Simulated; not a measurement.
In the unnamed program at the PBE level (PAW), BN in the zinc blende structure (F-43m) relaxes to a = 3.624 Å. B has 4 nearest neighbours from 1.57 Å (tetrahedral); N has 4 nearest neighbours from 1.57 Å (tetrahedral). Against the elements it lies at -1.17 eV/atom, with no fitted shifts.

It is gapped at this level: 4.46 eV (indirect). The valence maximum lies at Γ and the conduction minimum at X (3 equivalent valleys). The electron mass is 0.30, 0.30, 0.91 mₑ (principal values).

An equation-of-state fit gives a bulk modulus of 371 GPa.

Measured, for comparison: gap (eV) 6.20 [room temperature; 300 K; as given in arXiv:1206.3780] against 4.46; a (Å) 3.593 [static lattice; 0 K; as given in Tamar Goldzak, Xiao Wang, Hong-Zhou Ye et al., The Journal of Chemical Physics (2022), arXiv:2208.04865] against 3.624; B₀ (GPa) 410 [static lattice; 0 K; as given in Daniel Mejia-Rodriguez, S. B. Trickey, Physical review. B. (2018), arXiv:1807.09216] against 371. The calculation is for a static lattice.

The cell was relaxed with PBE under the symmetry of its start. The references are the lowest solids computed at this level, not always the standard phases (solids in place of the gases).

Potentials: the earlier of the program's two PAW sets.
